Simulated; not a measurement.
# B2 (triplet): one geometry, many settings at distance B1–B2 = 2.897 Å, part 2 of 2

Gaussian basis; the settings change from run to run. The steps go on from the part before.

### 6 CCSDT(Q)/B on ROHF/cc-pVDZ

Input file in.yaml:

```yaml
crystal:
  periodic: [false, false, false]
  atoms:
    - {symbol: B, position_ang: [0.000000, 0.000000, 0.000000]}
    - {symbol: B, position_ang: [0.000000, 0.000000, 2.897000]}
basis:
  gaussian: {orbitals: cc-pVDZ}
magnetization: {spin_polarized: false, initial_magnetization: 2}
correlation: {method: ccsdt_q_b, electrons: outside_noble_gas}
accuracy: high
output: {forces: true}
```

On the command line:

```
$ dft run in.yaml --threads 1 --pin off --events-out ev --progress --plain --max-ram 2393MiB
```

Standard output:

```text
Functional definition: HF
  name "HF"
  cite "Fock, Z. Phys. 61, 126 (1930) doi:10.1007/BF01340294"
  parent pbe
  exchange = exact_x
  correlation = 0
529 factors; integrals over basis functions are off by at most 2.1e-9 eV
mean field evaluation 1: about -1333.8488 eV, gradient 3.2e0 eV
mean field evaluation 2: about -1333.8490 eV, gradient 3.2e0 eV
mean field evaluation 4: about -1334.0201 eV, gradient 3.7e-1 eV
mean field evaluation 8: about -1334.0218 eV, gradient 1.1e-4 eV
mean field evaluation 16: about -1334.0218 eV, gradient 1.8e-5 eV
mean field evaluation 32: about -1334.8762 eV, gradient 2.3e-8 eV
mean field evaluation 64: about -1334.0218 eV, gradient 2.2e-6 eV
mean field evaluation 96: about -1333.8815 eV, gradient 2.9e0 eV
mean field evaluation 128: about -1334.0218 eV, gradient 2.4e-8 eV
mean field evaluation 160: about -1334.8582 eV, gradient 1.8e-4 eV
mean field evaluation 192: about -1334.8760 eV, gradient 3.1e-2 eV
mean field evaluation 224: about -1334.8662 eV, gradient 9.8e-2 eV
mean field evaluation 256: about -1334.7748 eV, gradient 4.6e-5 eV
mean field evaluation 288: about -1334.6428 eV, gradient 9.3e-4 eV
mean field evaluation 320: about -1331.7349 eV, gradient 9.6e0 eV
mean field evaluation 352: about -1334.8761 eV, gradient 3.2e-2 eV
mean field evaluation 384: about -1334.3743 eV, gradient 3.3e0 eV
mean field evaluation 416: about -1329.6406 eV, gradient 1.2e1 eV
mean field evaluation 448: about -1334.6418 eV, gradient 1.8e-4 eV
mean field evaluation 480: about -1332.8280 eV, gradient 3.8e-4 eV
mean field evaluation 512: about -1330.6386 eV, gradient 4.4e-1 eV
mean field evaluation 544: about -1334.5542 eV, gradient 2.7e0 eV
mean field evaluation 576: about -1332.8171 eV, gradient 9.8e-1 eV
mean field evaluation 608: about -1333.9998 eV, gradient 1.5e0 eV
mean field evaluation 640: about -1332.8089 eV, gradient 1.5e0 eV
mean field evaluation 672: about -1334.5389 eV, gradient 2.7e0 eV
mean field evaluation 704: about -1332.0722 eV, gradient 1.4e0 eV
mean field evaluation 736: about -1333.8645 eV, gradient 6.4e0 eV
mean field evaluation 768: about -1329.5143 eV, gradient 2.4e0 eV
mean field evaluation 800: about -1329.2775 eV, gradient 1.2e1 eV
mean field evaluation 832: about -1334.0218 eV, gradient 8.2e-8 eV
mean field -1334.87615631 eV, -49.0557939329 hartree, gradient 1.5e-8 eV, S^2 2.000000; 25 other end points of the search recorded, 0 dependent functions left out
mean field evaluation 864: about -1335.0332 eV, gradient 2.0e-1 eV
mean field evaluation 896: about -1335.0686 eV, gradient 7.0e-2 eV
mean field evaluation 928: about -1334.9613 eV, gradient 4.5e-1 eV
mean field evaluation 960: about -1334.8342 eV, gradient 2.0e-3 eV
mean field evaluation 992: about -1334.9578 eV, gradient 2.6e-3 eV
determinant -1334.87615631 eV, -49.0557939329 hartree, with singles and doubles -1338.42683055 eV, -49.1862788043 hartree
determinant -1334.77483703 eV, -49.0520705181 hartree, with singles and doubles -1338.23191667 eV, -49.1791158516 hartree
determinant -1334.64181676 eV, -49.0471821131 hartree, with singles and doubles -1338.08058040 eV, -49.1735543463 hartree
determinant -1334.02181281 eV, -49.0243973884 hartree, with singles and doubles -1338.36267829 eV, -49.1839212524 hartree
determinant -1333.87406565 eV, -49.0189677804 hartree, with singles and doubles -1337.38848659 eV, -49.1481203677 hartree
determinant -1333.13684790 eV, -48.9918755279 hartree, with singles and doubles -1337.81135367 eV, -49.1636604464 hartree
determinant -1332.82799645 eV, -48.9805254464 hartree, with singles and doubles -1337.44706316 eV, -49.1502730169 hartree
determinant -1331.99405605 eV, -48.9498787019 hartree, with singles and doubles -1337.23073977 eV, -49.1423232789 hartree
determinant -1334.87615631 eV, -49.0557939329 hartree, with singles and doubles -1338.43791928 eV, -49.1866863078 hartree
determinant -1334.77483703 eV, -49.0520705181 hartree, with singles and doubles -1338.23306883 eV, -49.1791581927 hartree
determinant -1334.64181676 eV, -49.0471821131 hartree, with singles and doubles -1338.07998855 eV, -49.1735325961 hartree
determinant -1334.02181281 eV, -49.0243973884 hartree, with singles and doubles -1338.34987312 eV, -49.1834506710 hartree
2 core orbitals not correlated: weight in the atoms' cores, before any rotation towards them, 1.000 or more for the frozen orbitals, at most 0.000 for the correlated occupied ones
reference -1334.02181281 eV, -49.0243973884 hartree; 4, 2 occupied and 22, 24 virtual orbitals, 529 factors
second order -2.94712298 eV of doubles, -0.05928278 eV of singles
cycle   1  -3.42207428 eV  change   -9.5e-1 eV  update   1.2e-1
cycle   2  -3.90606125 eV  change   -4.8e-1 eV  update   7.5e-2
cycle   3  -4.17597062 eV  change   -2.7e-1 eV  update   5.3e-2
cycle   4  -4.70563867 eV  change   -5.3e-1 eV  update   3.8e-2
cycle   5  -4.67785132 eV  change    2.8e-2 eV  update   1.1e-2
cycle   6  -4.70246474 eV  change   -2.5e-2 eV  update   6.6e-3
cycle   7  -4.73455029 eV  change   -3.2e-2 eV  update   3.1e-3
cycle   8  -4.70869535 eV  change    2.6e-2 eV  update   2.0e-3
cycle   9  -4.71574506 eV  change   -7.0e-3 eV  update   9.8e-4
cycle  10  -4.72070111 eV  change   -5.0e-3 eV  update   5.6e-4
cycle  11  -4.71691784 eV  change    3.8e-3 eV  update   5.8e-4
cycle  12  -4.71538655 eV  change    1.5e-3 eV  update   2.3e-4
cycle  13  -4.71516006 eV  change    2.3e-4 eV  update   8.1e-5
cycle  14  -4.71518458 eV  change   -2.5e-5 eV  update   3.7e-5
cycle  15  -4.71512519 eV  change    5.9e-5 eV  update   2.0e-5
cycle  16  -4.71511110 eV  change    1.4e-5 eV  update   9.1e-6
cycle  17  -4.71511446 eV  change   -3.4e-6 eV  update   4.5e-6
cycle  18  -4.71512149 eV  change   -7.0e-6 eV  update   2.7e-6
cycle  19  -4.71512318 eV  change   -1.7e-6 eV  update   1.7e-6
cycle  20  -4.71512232 eV  change    8.7e-7 eV  update   1.0e-6
cycle  21  -4.71512119 eV  change    1.1e-6 eV  update   6.3e-7
cycle  22  -4.71512134 eV  change   -1.5e-7 eV  update   3.7e-7
cycle  23  -4.71512183 eV  change   -4.9e-7 eV  update   2.3e-7
cycle  24  -4.71512179 eV  change    3.9e-8 eV  update   1.9e-7
cycle  25  -4.71512179 eV  change    1.6e-9 eV  update   1.6e-7
cycle  26  -4.71512168 eV  change    1.1e-7 eV  update   1.2e-7
cycle  27  -4.71512158 eV  change    9.9e-8 eV  update   8.0e-8
cycle  28  -4.71512142 eV  change    1.6e-7 eV  update   6.7e-8
cycle  29  -4.71512143 eV  change   -3.5e-9 eV  update   5.5e-8
cycle  30  -4.71512142 eV  change    6.6e-9 eV  update   3.6e-8
cycle  31  -4.71512145 eV  change   -2.5e-8 eV  update   2.0e-8
cycle  32  -4.71512146 eV  change   -1.8e-8 eV  update   1.2e-8
cycle  33  -4.71512148 eV  change   -1.9e-8 eV  update   6.7e-9
cycle  34  -4.71512149 eV  change   -9.5e-9 eV  update   3.4e-9
cycle  35  -4.71512149 eV  change   -2.1e-9 eV  update   1.9e-9
cycle  36  -4.71512150 eV  change   -1.3e-9 eV  update   1.3e-9
cycle  37  -4.71512150 eV  change  -9.9e-10 eV  update  8.2e-10
cycle  38  -4.71512150 eV  change  -5.1e-10 eV  update  4.4e-10
cycle  39  -4.71512150 eV  change  -5.0e-10 eV  update  2.2e-10
cycle  40  -4.71512150 eV  change  -2.3e-10 eV  update  1.5e-10
perturbative correction -0.01764149 eV, -0.0006483127 hartree
WARN: these amplitudes may be one of several solutions (largest doubles amplitude 0.38, level shift 3.71 eV)
the calculation of the forces begins
Total energy: -1338.75457580 eV, -49.1983232201 hartree
Atom 0 at     0.000000     0.000000     0.000000 Å, force    -0.000000     0.000000     0.955441 eV/Å
Atom 1 at     0.000000     0.000000     2.897000 Å, force     0.000000    -0.000000    -0.955441 eV/Å
Dipole moment:     0.000000    -0.000000    -0.000000 e Å
```

It took 25 s on 1 thread of Arm Neoverse V1, shared host; peak memory 0.34 GiB.

From the report: correlation -4.7328 eV; T1 0.034; largest double amplitude 0.38. The report flags that the cluster equations may have other roots.

### 7 The runs in one table

 † marks a result that the program doubts.

```
                                             level         correlated  functions  energy (eV)   time
                          CCSD(T) on UHF/cc-pVTZ †  outside noble gas         60   -1339.1439    2 s
 NEVPT2(4,5)/6-31G* (excited root 2 of an average)  outside noble gas         30   -1336.7527  2.6 s
                             MP2 on ROHF/6-31++G**  outside noble gas         38   -1336.9902  1.4 s
CCSDT(Q)/B on UHF/STO-3G (beside a point charge) †            valence         10   -1316.7252  5.5 s
                      CCSDT(Q)/B on ROHF/cc-pVDZ †  outside noble gas         28   -1338.7546   25 s
```

### 8 Outcome

The summary covers parts 1 to 2.

| quantity | value |
| --- | --- |
| runs | 5 |
| quickest | MP2 on ROHF/6-31++G**, 1.4 s |
| slowest | CCSDT(Q)/B on ROHF/cc-pVDZ †, 25 s |

What this shows: Total energies in different bases, with other cores or another treatment of relativity can't be set against each other. CCSDT(Q)/B on ROHF/cc-pVDZ † took 17 times as long as MP2 on ROHF/6-31++G**; the jobs differ in more than the method.
